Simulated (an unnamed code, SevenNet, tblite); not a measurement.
## LA phonon frequency at L of 3C-SiC: levels of theory against measurement

Reference value: 610 cm⁻¹ (measured, temperature not stated, not corrected to a static lattice; as tabulated in Wang et al. (1996), arXiv:mtrl-th/9510002).

```
level (code)              value (cm⁻¹)  cell (Å³/atom)
------------------------  ------------  --------------
GFN1-xTB (tblite)                  485           11.27
SevenNet-l3i5 (SevenNet)           572           10.50
LDA (unnamed code)                       616           10.14
PBE (unnamed code)                       601           10.50
r²SCAN (unnamed code)                    ___           10.33
```

Question: What belongs in the gaps?

Answer: 
- r²SCAN (unnamed code), value (cm⁻¹): 622

Differences against the reference: GFN1-xTB -20 %, SevenNet-l3i5 -6.2 %, LDA +1.0 %, PBE -1.5 %, r²SCAN +2.0 %.

Nearest, and too close to rank with a margin of 3.0 % (twice that across the reference) picked here for doubts on the reference and the settings, and for temperature and zero-point motion: LDA (+1.0 %), PBE (-1.5 %), r²SCAN (+2.0 %). SevenNet-l3i5 (-6.2 %) lies on the same side as PBE and farther off by more than the margin. GFN1-xTB (-20 %) lies farthest from it. Within 10 %: SevenNet-l3i5, LDA, PBE, r²SCAN.

The reference has no zero-point or thermal correction, while the calculations are for a static lattice, so the differences are not the levels' errors alone.  GFN1-xTB: the method was fitted mainly to molecules. GFN1-xTB: the run uses a supercell at the zone centre in place of a k mesh. Each level is taken at its own relaxed cell. Cutoffs and k meshes differ between the levels. The unnamed code's density-functional and Hartree–Fock values are scalar-relativistic unless marked +SOC, with PAW data made under PBE.

Machine-learned potentials (SevenNet-l3i5) are trained on DFT data, which may include these solids.

Differences are worked out from the printed values.
